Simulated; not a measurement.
# B2Si (quintet): one geometry, many settings

Aim: run B2Si (quintet) at one geometry under a spread of methods and options, and see what each costs and gives.

Program: an electronic-structure code, Gaussian basis. Level of theory: the settings change from run to run. These are calculated values, not measurements.

23 further runs of the same task are left out: 12 that didn't finish, 11 set aside as unsound or not needed. Runs told in other sessions of the task aren't counted.

## 1. The system

The geometry is a PBE0/def2-TZVP stationary point (not a proven minimum) of the parent state, kept for this charge and spin.

3 atoms, charge 0, spin multiplicity 5.

Atoms are counted from 1 here; the program's logs count them from 0.

Bond lengths: B1–B2 1.543 Å, B2–Si3 1.871 Å. Angles: B1–B2–Si3 180.0°.

## 2. BCCD(T) on UHF/STO-3G

Contents of in.yaml:

```yaml
crystal:
  periodic: [false, false, false]
  atoms:
    - {symbol: B, position_ang: [0.000000, 0.000000, -1.652467]}
    - {symbol: B, position_ang: [0.000000, 0.000000, -0.109467]}
    - {symbol: Si, position_ang: [0.000000, 0.000000, 1.761933]}
basis:
  gaussian: {orbitals: STO-3G}
magnetization: {spin_polarized: true, initial_magnetization: 4}
correlation: {method: bccd_t, electrons: outside_noble_gas}
accuracy: high
```

On the command line:

```
> dft run in.yaml --threads 1 --pin off --events-out ev --progress --plain --max-ram 2393MiB
```

Output, shortened:

```text
Functional definition: HF
  name "HF"
  cite "Fock, Z. Phys. 61, 126 (1930) doi:10.1007/BF01340294"
  parent pbe
[...]
324 factors; integrals over basis functions are off by at most 1.4e-8 eV
[...]
mean field -9089.78943828 eV, -334.0436005762 hartree, gradient 2.9e-8 eV, S^2 6.004948; 7 other end points of the search recorded, 0 dependent functions left out
determinant -9089.78943828 eV, -334.0436005762 hartree, with singles and doubles -9092.35970825 eV, -334.1380562553 hartree
determinant -9087.77684981 eV, -333.9696393142 hartree, with singles and doubles -9091.19057204 eV, -334.0950912922 hartree
determinant -9087.71365209 eV, -333.9673168407 hartree, with singles and doubles -9090.73710556 eV, -334.0784267065 hartree
7 core orbitals not correlated: weight in the atoms' cores, before any rotation towards them, 1.000 or more for the frozen orbitals, at most 0.000 for the correlated occupied ones
reference -9089.78943828 eV, -334.0436005762 hartree; 7, 3 occupied and 5, 9 virtual orbitals, 324 factors
second order -1.72340725 eV of doubles, -0.00000000 eV of singles
cycle   1  -2.56949539 eV  change    7.7e-4 eV  update   9.3e-3
[...]
cycle  23  -2.56069415 eV  change  -4.0e-10 eV  update  6.9e-10
perturbative correction -0.05421277 eV, -0.0019922825 hartree
Total energy: -9092.40434520 eV, -334.1396966331 hartree
```

It took 0.9 s on 1 thread of Arm Neoverse V1, shared host.

From the report: ⟨S²⟩ of the determinant 6.005 (pure quintet: 6.00); correlation -2.6149 eV; largest double amplitude 0.12.

## 3. NEVPT2(4,7)/6-31G

Contents of in.yaml:

```yaml
crystal:
  periodic: [false, false, false]
  atoms:
    - {symbol: B, position_ang: [0.000000, 0.000000, -1.652467]}
    - {symbol: B, position_ang: [0.000000, 0.000000, -0.109467]}
    - {symbol: Si, position_ang: [0.000000, 0.000000, 1.761933]}
basis:
  gaussian: {orbitals: 6-31G}
magnetization: {spin_polarized: false, initial_magnetization: 4}
correlation: {method: sc_nevpt2, electrons: outside_noble_gas, active_space: {window: {electrons: 4, orbitals: 7}}}
output: {forces: true}
```

The command is unchanged.

Output, shortened:

```text
Functional definition: HF
  name "HF"
  cite "Fock, Z. Phys. 61, 126 (1930) doi:10.1007/BF01340294"
  parent pbe
[...]
392 factors; integrals over basis functions are off by at most 1.4e-4 eV
[...]
mean field -9198.25174574 eV, -338.0295168570 hartree, gradient 2.6e-6 eV, S^2 6.000000; 8 other end points of the search recorded, 0 dependent functions left out
reference -9198.25174574 eV, -338.0295168570 hartree; 14, 10 occupied and 17, 21 virtual orbitals, 392 factors
state -9198.56133648 eV, -338.0408941069 hartree
state -9198.56133648 eV, -338.0408941069 hartree; corrected -9200.64127588 eV, -338.1173304698 hartree
[...]
Total energy: -9200.64127588 eV, -338.1173304698 hartree
Atom 0 at     0.000000     0.000000    -1.652467 Å, force     0.000000     0.000000    -1.425443 eV/Å
Atom 1 at     0.000000     0.000000    -0.109467 Å, force    -0.000000    -0.000000    -1.527997 eV/Å
Atom 2 at     0.000000     0.000000     1.761933 Å, force     0.000000     0.000000     2.953439 eV/Å
Dipole moment:    -0.000000     0.000000    -0.217605 e Å
```

Run time: 2.1 s. Hardware: 1 thread of Arm Neoverse V1, shared host.

From the report: 12 determinants; active occupations 1.00, 1.00, 0.98, 0.98, 0.02, 0.02, 0.00.

## 4. MRCISD+Q(6,5)/STO-3G

Contents of in.yaml:

```yaml
crystal:
  periodic: [false, false, false]
  atoms:
    - {symbol: B, position_ang: [0.000000, 0.000000, -1.652467]}
    - {symbol: B, position_ang: [0.000000, 0.000000, -0.109467]}
    - {symbol: Si, position_ang: [0.000000, 0.000000, 1.761933]}
basis:
  gaussian: {orbitals: STO-3G, fitting: {mean_field: def2-universal-jkfit}, point_charges: [{charge: -0.50, position_ang: [3.186, -0.716, -0.179]}]}
magnetization: {spin_polarized: false, initial_magnetization: 4}
correlation: {method: fic_mrcisd_q, electrons: outside_noble_gas, active_space: {window: {electrons: 6, orbitals: 5}, states: [{multiplicity: 5, weights: [1, 1, 0.5, 1]}], root: 1}}
```

The command is unchanged.

Output, shortened:

```text
Functional definition: HF
  name "HF"
  cite "Fock, Z. Phys. 61, 126 (1930) doi:10.1007/BF01340294"
  parent pbe
[...]
278 factors; integrals over basis functions are off by at most 7.5e-3 eV
[...]
mean field -9089.86264279 eV, -334.0462907924 hartree, gradient 3.9e-6 eV, S^2 6.000000; 10 other end points of the search recorded, 0 dependent functions left out
reference -9089.86264279 eV, -334.0462907924 hartree; 14, 10 occupied and 5, 9 virtual orbitals, 278 factors
state -9088.72831230 eV, -334.0046049156 hartree
state -9086.89490757 eV, -333.9372285346 hartree
state -9086.46613428 eV, -333.9214714068 hartree
state -9083.92949310 eV, -333.8282515627 hartree
contracted CI cycle   1: correlation 0.00000000 eV, 0.0000000000 hartree, residual 1.01e1 eV
contracted CI cycle   2: correlation -3.19410683 eV, -0.1173812611 hartree, residual 2.41e0 eV
[...]
contracted CI cycle  17: correlation -4.56321693 eV, -0.1676951292 hartree, residual 1.58e-2 eV
contracted CI cycle  18: correlation -4.56323032 eV, -0.1676956213 hartree, residual 9.00e-3 eV
contracted CI cycle  19: correlation -4.56323402 eV, -0.1676957571 hartree, residual 4.18e-3 eV
contracted CI cycle  20: correlation -4.56323482 eV, -0.1676957864 hartree, residual 2.00e-3 eV
contracted CI cycle  21: correlation -4.56323502 eV, -0.1676957938 hartree, residual 1.19e-3 eV
contracted CI cycle  22: correlation -4.56323510 eV, -0.1676957970 hartree, residual 8.29e-4 eV
contracted CI cycle  23: correlation -4.56323515 eV, -0.1676957987 hartree, residual 6.25e-4 eV
contracted CI cycle  24: correlation -4.56323517 eV, -0.1676957995 hartree, residual 3.72e-4 eV
contracted CI cycle  25: correlation -4.56323518 eV, -0.1676957998 hartree, residual 1.94e-4 eV
state -9083.92949310 eV, -333.8282515627 hartree; corrected -9090.15804202 eV, -334.0571465138 hartree
Total energy: -9091.61123147 eV, -334.1105502409 hartree
```

It took 1 s on 1 thread of Arm Neoverse V1, shared host.

From the report: 5 determinants; active occupations (of the averaged states) 1.29, 1.29, 1.29, 1.14, 1.00.

## 5. NEVPT4(SD)(4,7)/STO-3G

Contents of in.yaml:

```yaml
crystal:
  periodic: [false, false, false]
  atoms:
    - {symbol: B, position_ang: [0.000000, 0.000000, -1.652467]}
    - {symbol: B, position_ang: [0.000000, 0.000000, -0.109467]}
    - {symbol: Si, position_ang: [0.000000, 0.000000, 1.761933]}
basis:
  gaussian: {orbitals: STO-3G}
magnetization: {spin_polarized: false, initial_magnetization: 4}
correlation: {method: fic_nevpt4_sd, electrons: all, active_space: {window: {electrons: 4, orbitals: 7}}}
accuracy: high
scf: {lower_state_search: full}
```

The command is unchanged.

Output, shortened:

```text
Functional definition: HF
  name "HF"
  cite "Fock, Z. Phys. 61, 126 (1930) doi:10.1007/BF01340294"
  parent pbe
[...]
324 factors; integrals over basis functions are off by at most 1.4e-8 eV
[...]
mean field -9089.75472822 eV, -334.0423250049 hartree, gradient 1.1e-8 eV, S^2 6.000000; 13 other end points of the search recorded, 0 dependent functions left out
reference -9089.75472822 eV, -334.0423250049 hartree; 14, 10 occupied and 5, 9 virtual orbitals, 324 factors
state -9090.22505523 eV, -334.0596092039 hartree
state -9090.22505523 eV, -334.0596092039 hartree; corrected -9092.31125015 eV, -334.1362754531 hartree
Total energy: -9092.31125015 eV, -334.1362754531 hartree
```

It took 1.5 s on 1 thread of Arm Neoverse V1, shared host.

From the report: 20 determinants; active occupations 1.00, 0.99, 0.97, 0.96, 0.04, 0.03, 0.01.

## 6. CCSD on UHF/6-31++G**

Contents of in.yaml:

```yaml
crystal:
  periodic: [false, false, false]
  atoms:
    - {symbol: B, position_ang: [0.000000, 0.000000, -1.652467]}
    - {symbol: B, position_ang: [0.000000, 0.000000, -0.109467]}
    - {symbol: Si, position_ang: [0.000000, 0.000000, 1.761933]}
basis:
  gaussian: {orbitals: "6-31++G**"}
magnetization: {spin_polarized: true, initial_magnetization: 4}
correlation: {method: ccsd, electrons: outside_noble_gas}
output: {forces: true}
```

The command is unchanged.

Output, shortened:

```text
Functional definition: HF
  name "HF"
  cite "Fock, Z. Phys. 61, 126 (1930) doi:10.1007/BF01340294"
  parent pbe
[...]
519 factors; integrals over basis functions are off by at most 1.0e-3 eV
[...]
mean field -9199.14849431 eV, -338.0624717592 hartree, gradient 2.9e-6 eV, S^2 6.018372; 11 other end points of the search recorded, 0 dependent functions left out
determinant -9199.14849431 eV, -338.0624717592 hartree, with singles and doubles -9204.17661023 eV, -338.2472516111 hartree
determinant -9198.04827025 eV, -338.0220392706 hartree, with singles and doubles -9203.00800138 eV, -338.2043060280 hartree
determinant -9197.79655167 eV, -338.0127887836 hartree, with singles and doubles -9203.03589753 eV, -338.2053311924 hartree
determinant -9197.51703424 eV, -338.0025167075 hartree, with singles and doubles -9202.64826502 eV, -338.1910859604 hartree
[...]
determinant -9195.76529744 eV, -337.9381415673 hartree, with singles and doubles -9201.11020620 eV, -338.1345633414 hartree
7 core orbitals not correlated: weight in the atoms' cores, before any rotation towards them, 1.000 or more for the frozen orbitals, at most 0.000 for the correlated occupied ones
reference -9199.14849431 eV, -338.0624717592 hartree; 7, 3 occupied and 47, 51 virtual orbitals, 519 factors
second order -4.01486728 eV of doubles, -0.00000000 eV of singles
cycle   1  -5.02422660 eV  change   -1.6e-1 eV  update   2.1e-2
[...]
cycle  18  -5.04916833 eV  change    2.0e-8 eV  update   3.6e-8
[...]
Total energy: -9204.19766264 eV, -338.2480252729 hartree
Atom 0 at     0.000000     0.000000    -1.652467 Å, force    -0.000000     0.000000    -1.144775 eV/Å
Atom 1 at     0.000000     0.000000    -0.109467 Å, force     0.000000    -0.000000    -0.962743 eV/Å
Atom 2 at     0.000000     0.000000     1.761933 Å, force     0.000000     0.000000     2.107518 eV/Å
Dipole moment:     0.000000     0.000000    -0.044001 e Å
```

Run time: 13 s. Hardware: 1 thread of Arm Neoverse V1, shared host.

From the report: ⟨S²⟩ of the determinant 6.018 (pure quintet: 6.00); correlation -5.0492 eV; T1 0.030; largest double amplitude 0.05.

## 7. CCSD(T) on ROHF/cc-pVDZ

Contents of in.yaml:

```yaml
crystal:
  periodic: [false, false, false]
  atoms:
    - {symbol: B, position_ang: [0.000000, 0.000000, -1.652467]}
    - {symbol: B, position_ang: [0.000000, 0.000000, -0.109467]}
    - {symbol: Si, position_ang: [0.000000, 0.000000, 1.761933]}
basis:
  gaussian: {orbitals: cc-pVDZ}
magnetization: {spin_polarized: false, initial_magnetization: 4}
correlation: {method: ccsd_t, electrons: outside_noble_gas}
accuracy: high
output: {forces: true}
```

The command is unchanged.

Output, shortened:

```text
Functional definition: HF
  name "HF"
  cite "Fock, Z. Phys. 61, 126 (1930) doi:10.1007/BF01340294"
  parent pbe
[...]
897 factors; integrals over basis functions are off by at most 3.4e-9 eV
[...]
mean field -9199.54018613 eV, -338.0768661680 hartree, gradient 4.4e-8 eV, S^2 6.000000; 15 other end points of the search recorded, 0 dependent functions left out
[...]
determinant -9199.54018613 eV, -338.0768661680 hartree, with singles and doubles -9204.79457529 eV, -338.2699614080 hartree
determinant -9198.06876802 eV, -338.0227925497 hartree, with singles and doubles -9203.71263462 eV, -338.2302008219 hartree
determinant -9197.55460386 eV, -338.0038973653 hartree, with singles and doubles -9203.27401079 eV, -338.2140816933 hartree
determinant -9197.45342597 eV, -338.0001791464 hartree, with singles and doubles -9203.26372812 eV, -338.2137038122 hartree
[...]
7 core orbitals not correlated: weight in the atoms' cores, before any rotation towards them, 1.000 or more for the frozen orbitals, at most 0.000 for the correlated occupied ones
reference -9199.54018613 eV, -338.0768661680 hartree; 7, 3 occupied and 32, 36 virtual orbitals, 897 factors
second order -4.10980474 eV of doubles, -0.07102377 eV of singles
cycle   1  -5.25473286 eV  change   -3.4e-4 eV  update   2.2e-3
[...]
cycle  21  -5.25647116 eV  change  -9.0e-11 eV  update  5.1e-10
perturbative correction -0.21644618 eV, -0.0079542504 hartree
[...]
Total energy: -9205.01310347 eV, -338.2779921706 hartree
Atom 0 at     0.000000     0.000000    -1.652467 Å, force    -0.000000     0.000000    -2.020314 eV/Å
Atom 1 at     0.000000     0.000000    -0.109467 Å, force     0.000000    -0.000000    -0.589534 eV/Å
Atom 2 at     0.000000     0.000000     1.761933 Å, force     0.000000     0.000000     2.609847 eV/Å
Dipole moment:    -0.000000    -0.000000    -0.023177 e Å
```

Wall time 21 s (1 thread of Arm Neoverse V1, shared host).

From the report: correlation -5.4729 eV; T1 0.032; largest double amplitude 0.08.

## 8. The runs in one table

Where basis and cores are those of an earlier UCCSDT(Q)/cc-pVDZ run (-9205.0896 eV), and the records show the same count of frozen orbitals and kind of state, the miss against it is given; a blank cell means that this couldn't be shown.

| level | correlated | functions | energy (eV) | from UCCSDT(Q) (meV) | time |
| --- | --- | --- | --- | --- | --- |
| BCCD(T) on UHF/STO-3G | outside noble gas | 19 | -9092.4043 |  | 0.9 s |
| NEVPT2(4,7)/6-31G | outside noble gas | 31 | -9200.6413 |  | 2.1 s |
| MRCISD+Q(6,5)/STO-3G (excited root 1 of an average, beside a point charge) | outside noble gas | 19 | -9091.6112 |  | 1 s |
| NEVPT4(SD)(4,7)/STO-3G | all | 19 | -9092.3113 |  | 1.5 s |
| CCSD on UHF/6-31++G** | outside noble gas | 61 | -9204.1977 |  | 13 s |
| CCSD(T) on ROHF/cc-pVDZ | outside noble gas | 46 | -9205.0131 | 76.5 | 21 s |

## 9. What came out

| quantity | value |
| --- | --- |
| runs | 6 |
| quickest | BCCD(T) on UHF/STO-3G, 0.9 s |
| slowest | CCSD(T) on ROHF/cc-pVDZ, 21 s |

Total energies in different bases, with other cores or another treatment of relativity can't be set against each other. CCSD(T) on ROHF/cc-pVDZ took 23 times as long as BCCD(T) on UHF/STO-3G; the jobs differ in more than the method.
